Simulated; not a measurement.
# BF (singlet): one geometry, many settings at distance B1–F2 = 1.411 Å

Aim: run BF (singlet) at one geometry under a spread of methods and options, and see what each costs and gives.

Program: an electronic-structure code, Gaussian basis. Level of theory: the settings change from run to run. These are calculated values, not measurements.

32 further runs of the same task are left out: 12 for a known fault of the program, 18 that didn't finish, 2 set aside as unsound or not needed. Runs told in other sessions of the task aren't counted.

### Step 1. What is computed

The geometry derives from a PBE0/def2-TZVP stationary point (not a proven minimum). One bond is set to the value named and the two fragments are kept rigid.

2 atoms, charge 0, spin multiplicity 1.

Atoms are counted from 1 here; the program's logs count them from 0.

Bond lengths: B1–F2 1.411 Å.

### Step 2. CASSCF(12,7)/6-31G

File in.yaml:

```yaml
crystal:
  periodic: [false, false, false]
  atoms:
    - {symbol: B, position_ang: [0.000000, 0.000000, 0.000000]}
    - {symbol: F, position_ang: [0.000000, 0.000000, 1.411000]}
basis:
  gaussian: {orbitals: 6-31G}
correlation: {active_space: {window: {electrons: 12, orbitals: 7}}}
accuracy: high
```

On the command line:

```
$ dft run in.yaml --threads 1 --pin off --events-out ev --progress --plain --max-ram 2393MiB
```

Standard output:

```text
Functional definition: HF
  name "HF"
  cite "Fock, Z. Phys. 61, 126 (1930) doi:10.1007/BF01340294"
  parent pbe
  exchange = exact_x
  correlation = 0
349 factors; integrals over basis functions are off by at most 3.6e-9 eV
mean field evaluation 1: about -3374.5071 eV, gradient 2.3e1 eV
mean field evaluation 2: about -3374.5094 eV, gradient 2.3e1 eV
mean field evaluation 4: about -3375.6720 eV, gradient 1.3e0 eV
mean field evaluation 8: about -3375.6819 eV, gradient 2.5e-3 eV
mean field -3375.68185383 eV, -124.0540200091 hartree, gradient 2.2e-8 eV, S^2 0.000000; 0 other end points of the search recorded, 0 dependent functions left out
reference -3375.68185383 eV, -124.0540200091 hartree; 7, 7 occupied and 11, 11 virtual orbitals, 349 factors
state -3376.16453621 eV, -124.0717582591 hartree
Total energy: -3376.16453621 eV, -124.0717582591 hartree
```

Wall time 0.25 s (1 thread of Arm Neoverse V1, shared host).

From the report: 49 determinants; active occupations 2.00, 2.00, 2.00, 2.00, 2.00, 1.93, 0.07.

### Step 3. CASSCF(6,4)/def2-mTZVP

File in.yaml:

```yaml
crystal:
  periodic: [false, false, false]
  atoms:
    - {symbol: B, position_ang: [0.000000, 0.000000, 0.000000]}
    - {symbol: F, position_ang: [0.000000, 0.000000, 1.411000]}
basis:
  gaussian: {orbitals: def2-mTZVP}
correlation: {active_space: {window: {electrons: 6, orbitals: 4}, states: [{multiplicity: 1, weights: [0.5, 1, 0.5]}]}}
scf: {lower_state_search: off}
output: {forces: true}
```

Launched as before.

Standard output:

```text
Functional definition: HF
  name "HF"
  cite "Fock, Z. Phys. 61, 126 (1930) doi:10.1007/BF01340294"
  parent pbe
  exchange = exact_x
  correlation = 0
these checks for a lower state are left out or cut short: stability, starts, cluster_reference, orbital_swaps, neighbouring_geometries, increment
573 factors; integrals over basis functions are off by at most 2.5e-7 eV
mean field evaluation 1: about -3376.6264 eV, gradient 2.7e1 eV
mean field evaluation 2: about -3376.6272 eV, gradient 2.7e1 eV
mean field evaluation 4: about -3377.9888 eV, gradient 1.8e0 eV
mean field evaluation 8: about -3378.0087 eV, gradient 1.1e-4 eV
mean field -3378.00865440 eV, -124.1395283528 hartree, gradient 3.3e-6 eV, S^2 0.000000; 0 other end points of the search recorded, 0 dependent functions left out
reference -3378.00865440 eV, -124.1395283528 hartree; 7, 7 occupied and 31, 31 virtual orbitals, 573 factors
state -3378.06306689 eV, -124.1415279747 hartree
state -3371.41793399 eV, -123.8973238450 hartree
state -3367.44473338 eV, -123.7513114157 hartree
the calculation of the forces begins
Total energy: -3372.08591706 eV, -123.9218717701 hartree
Atom 0 at     0.000000     0.000000     0.000000 Å, force    -0.000000    -0.000000     1.655514 eV/Å
Atom 1 at     0.000000     0.000000     1.411000 Å, force     0.000000     0.000000    -1.655514 eV/Å
Dipole moment:    -0.000000    -0.000000     0.138366 e Å
Checks for a lower state left out: stability, starts, cluster_reference, orbital_swaps, neighbouring_geometries, increment
```

Wall time 0.42 s (1 thread of Arm Neoverse V1, shared host).

From the report: 16 determinants; active occupations (of the averaged states) 1.99, 1.75, 1.49, 0.77.

### Step 4. CISD/cc-pVTZ

File in.yaml:

```yaml
crystal:
  periodic: [false, false, false]
  atoms:
    - {symbol: B, position_ang: [0.000000, 0.000000, 0.000000]}
    - {symbol: F, position_ang: [0.000000, 0.000000, 1.411000]}
basis:
  gaussian: {orbitals: cc-pVTZ}
correlation: {active_space: {ras: {orbitals: [5, 0, 53], electrons: 10, max_holes: 2, max_particles: 2}, fixed_orbitals: true}}
scf: {lower_state_search: full}
output: {forces: true}
```

Launched as before.

Standard output:

```text
Functional definition: HF
  name "HF"
  cite "Fock, Z. Phys. 61, 126 (1930) doi:10.1007/BF01340294"
  parent pbe
  exchange = exact_x
  correlation = 0
370 factors; integrals over basis functions are off by at most 1.0e-3 eV
mean field evaluation 1: about -3376.5739 eV, gradient 2.6e1 eV
mean field evaluation 2: about -3376.5757 eV, gradient 2.6e1 eV
mean field evaluation 4: about -3377.9062 eV, gradient 1.8e0 eV
mean field evaluation 8: about -3377.9257 eV, gradient 1.2e-4 eV
mean field -3377.92565945 eV, -124.1364783445 hartree, gradient 1.0e-6 eV, S^2 0.000000; 0 other end points of the search recorded, 0 dependent functions left out
reference -3377.92565945 eV, -124.1364783445 hartree; 7, 7 occupied and 53, 53 virtual orbitals, 370 factors
state -3386.55421273 eV, -124.4535718291 hartree
the calculation of the forces begins
Total energy: -3386.55421273 eV, -124.4535718291 hartree
Atom 0 at     0.000000     0.000000     0.000000 Å, force    -0.000000     0.000000     4.910015 eV/Å
Atom 1 at     0.000000     0.000000     1.411000 Å, force     0.000000    -0.000000    -4.910015 eV/Å
Dipole moment:    -0.000000    -0.000000     0.019778 e Å
```

Run time: 5.5 s. Hardware: 1 thread of Arm Neoverse V1, shared host; peak memory 0.36 GiB.

From the report: 25,836 determinants.

### Step 5. CISDTQ/STO-3G

File in.yaml:

```yaml
crystal:
  periodic: [false, false, false]
  atoms:
    - {symbol: B, position_ang: [0.000000, 0.000000, 0.000000]}
    - {symbol: F, position_ang: [0.000000, 0.000000, 1.411000]}
basis:
  gaussian: {orbitals: STO-3G}
correlation: {active_space: {ras: {orbitals: [5, 0, 3], electrons: 10, max_holes: 4, max_particles: 4}, fixed_orbitals: true}}
output: {forces: true}
```

The command is unchanged.

Standard output:

```text
Functional definition: HF
  name "HF"
  cite "Fock, Z. Phys. 61, 126 (1930) doi:10.1007/BF01340294"
  parent pbe
  exchange = exact_x
  correlation = 0
133 factors; integrals over basis functions are off by at most 2.8e-5 eV
mean field evaluation 1: about -3327.3215 eV, gradient 1.8e1 eV
mean field evaluation 2: about -3327.3535 eV, gradient 1.8e1 eV
mean field evaluation 4: about -3328.7741 eV, gradient 1.1e0 eV
mean field evaluation 8: about -3328.7813 eV, gradient 1.0e-5 eV
mean field -3328.78126565 eV, -122.3304551837 hartree, gradient 2.0e-6 eV, S^2 0.000000; 0 other end points of the search recorded, 0 dependent functions left out
reference -3328.78126565 eV, -122.3304551837 hartree; 7, 7 occupied and 3, 3 virtual orbitals, 133 factors
state -3331.29693138 eV, -122.4229041941 hartree
the calculation of the forces begins
Total energy: -3331.29693138 eV, -122.4229041941 hartree
Atom 0 at     0.000000     0.000000     0.000000 Å, force    -0.000000    -0.000000     5.787919 eV/Å
Atom 1 at     0.000000     0.000000     1.411000 Å, force     0.000000     0.000000    -5.787919 eV/Å
Dipole moment:     0.000000    -0.000000     0.191140 e Å
```

Run time: 0.15 s. Hardware: 1 thread of Arm Neoverse V1, shared host.

From the report: 620 determinants.

### Step 6. BCCD on RHF/pcseg-2

File in.yaml:

```yaml
crystal:
  periodic: [false, false, false]
  atoms:
    - {symbol: B, position_ang: [0.000000, 0.000000, 0.000000]}
    - {symbol: F, position_ang: [0.000000, 0.000000, 1.411000]}
basis:
  gaussian: {orbitals: pcseg-2}
magnetization: {spin_polarized: false}
correlation: {method: bccd, electrons: outside_noble_gas}
accuracy: high
output: {forces: true}
```

The command is unchanged.

Standard output:

```text
Functional definition: HF
  name "HF"
  cite "Fock, Z. Phys. 61, 126 (1930) doi:10.1007/BF01340294"
  parent pbe
  exchange = exact_x
  correlation = 0
859 factors; integrals over basis functions are off by at most 3.2e-9 eV
mean field evaluation 1: about -3376.4905 eV, gradient 2.7e1 eV
mean field evaluation 2: about -3376.4920 eV, gradient 2.7e1 eV
mean field evaluation 4: about -3377.8858 eV, gradient 1.8e0 eV
mean field evaluation 8: about -3377.9070 eV, gradient 1.1e-4 eV
mean field evaluation 16: about -3377.8839 eV, gradient 1.8e0 eV
mean field -3377.90696543 eV, -124.1357913519 hartree, gradient 1.7e-8 eV, S^2 0.000000; 0 other end points of the search recorded, 0 dependent functions left out
2 core orbitals not correlated: weight in the atoms' cores, before any rotation towards them, 1.000 or more for the frozen orbitals, at most 0.000 for the correlated occupied ones
reference -3377.90696543 eV, -124.1357913519 hartree; 5, 5 occupied and 53, 53 virtual orbitals, 859 factors
second order -8.62806204 eV of doubles, -0.00000000 eV of singles
cycle   1  -8.56528269 eV  change    6.3e-2 eV  update   9.3e-2
cycle   2  -8.84123858 eV  change   -2.8e-1 eV  update   4.2e-2
cycle   3  -8.97056302 eV  change   -1.3e-1 eV  update   2.3e-2
cycle   4  -8.95120140 eV  change    1.9e-2 eV  update   5.2e-3
cycle   5  -8.94998850 eV  change    1.2e-3 eV  update   1.7e-3
cycle   6  -8.95061565 eV  change   -6.3e-4 eV  update   4.0e-4
cycle   7  -8.95048147 eV  change    1.3e-4 eV  update   1.2e-4
cycle   8  -8.95040330 eV  change    7.8e-5 eV  update   2.7e-5
cycle   9  -8.95042491 eV  change   -2.2e-5 eV  update   7.7e-6
cycle  10  -8.95043016 eV  change   -5.3e-6 eV  update   2.4e-6
cycle  11  -8.95043039 eV  change   -2.3e-7 eV  update   7.1e-7
cycle  12  -8.95043050 eV  change   -1.1e-7 eV  update   2.4e-7
cycle  13  -8.95043022 eV  change    2.9e-7 eV  update   1.1e-7
cycle  14  -8.95043007 eV  change    1.5e-7 eV  update   4.6e-8
cycle  15  -8.95043002 eV  change    4.9e-8 eV  update   2.5e-8
cycle  16  -8.95042988 eV  change    1.4e-7 eV  update   1.4e-7
cycle  17  -8.95042982 eV  change    6.4e-8 eV  update   5.3e-8
cycle  18  -8.95042983 eV  change   -1.4e-8 eV  update   2.8e-8
cycle  19  -8.95042981 eV  change    2.6e-8 eV  update   1.1e-8
cycle  20  -8.95042981 eV  change   -3.9e-9 eV  update   3.3e-9
cycle  21  -8.95042981 eV  change   -2.2e-9 eV  update   1.2e-9
cycle  22  -8.95042981 eV  change   5.2e-10 eV  update  4.7e-10
the calculation of the forces begins
Total energy: -3386.85739524 eV, -124.4647135807 hartree
Atom 0 at     0.000000     0.000000     0.000000 Å, force     0.000000     0.000000     4.676869 eV/Å
Atom 1 at     0.000000     0.000000     1.411000 Å, force    -0.000000    -0.000000    -4.676869 eV/Å
Dipole moment:    -0.000000     0.000000    -0.016757 e Å
```

Run time: 8.5 s. Hardware: 1 thread of Arm Neoverse V1, shared host; peak memory 0.28 GiB.

From the report: correlation -8.9504 eV; largest double amplitude 0.09.

### Step 7. CCSDT(Q)/B/6-31G

File in.yaml:

```yaml
crystal:
  periodic: [false, false, false]
  atoms:
    - {symbol: B, position_ang: [0.000000, 0.000000, 0.000000]}
    - {symbol: F, position_ang: [0.000000, 0.000000, 1.411000]}
basis:
  gaussian: {orbitals: 6-31G}
magnetization: {spin_polarized: true, initial_magnetization: 0}
hamiltonian: {xc: {name: PBE}}
correlation: {method: ccsdt_q_b, electrons: outside_noble_gas, diis_vectors: 12}
```

The command is unchanged.

Standard output:

```text
Functional definition: PBE
  name "PBE"
  cite "Perdew, Burke & Ernzerhof, Phys. Rev. Lett. 77, 3865 (1996) doi:10.1103/PhysRevLett.77.3865"
  parent pbe
  parameter kappa = 0.804
  parameter beta = 0.06672455060314922
  exchange = pbe_x(kappa = kappa, mu = beta*pi^2/3)
  correlation = pbe_c(beta = beta)
343 factors; integrals over basis functions are off by at most 8.3e-8 eV
mean field evaluation 1: about -3386.5239 eV, gradient 1.6e1 eV
mean field evaluation 2: about -3386.5201 eV, gradient 1.6e1 eV
mean field evaluation 4: about -3387.2449 eV, gradient 2.9e0 eV
mean field evaluation 8: about -3387.3036 eV, gradient 1.7e-2 eV
mean field -3387.30364693 eV, -124.4811130277 hartree, gradient 8.2e-6 eV, S^2 0.000000; 0 other end points of the search recorded, 0 dependent functions left out
2 core orbitals not correlated: weight in the atoms' cores, before any rotation towards them, 1.000 or more for the frozen orbitals, at most 0.000 for the correlated occupied ones
reference -3375.08671257 eV, -124.0321489710 hartree; 5, 5 occupied and 11, 11 virtual orbitals, 343 factors
second order -5.29788191 eV of doubles, -0.47437853 eV of singles
cycle   1  -4.95468325 eV  change    7.8e-1 eV  update   1.4e-1
cycle   2  -5.48407078 eV  change   -5.3e-1 eV  update   1.2e-1
cycle   3  -5.68535216 eV  change   -2.0e-1 eV  update   2.3e-2
cycle   4  -5.69478430 eV  change   -9.4e-3 eV  update   7.6e-3
cycle   5  -5.68466873 eV  change    1.0e-2 eV  update   3.1e-3
cycle   6  -5.68507193 eV  change   -4.0e-4 eV  update   7.5e-4
cycle   7  -5.68556384 eV  change   -4.9e-4 eV  update   3.2e-4
cycle   8  -5.68529677 eV  change    2.7e-4 eV  update   1.2e-4
cycle   9  -5.68527333 eV  change    2.3e-5 eV  update   3.7e-5
cycle  10  -5.68529801 eV  change   -2.5e-5 eV  update   1.2e-5
cycle  11  -5.68530222 eV  change   -4.2e-6 eV  update   3.7e-6
cycle  12  -5.68530271 eV  change   -4.9e-7 eV  update   1.3e-6
cycle  13  -5.68530248 eV  change    2.3e-7 eV  update   4.1e-7
perturbative correction -0.03101326 eV, -0.0011397162 hartree
Total energy: -3380.80302831 eV, -124.2422196999 hartree
```

Run time: 3.8 s. Hardware: 1 thread of Arm Neoverse V1, shared host.

From the report: ⟨S²⟩ of the determinant 0.000 (pure singlet: 0.00); correlation -5.7163 eV; T1 0.020; largest double amplitude 0.14. The orbitals are Kohn-Sham ones, so correlation energy and T1 don't compare with those on Hartree-Fock orbitals.

(Continued in part 2 of 2.)
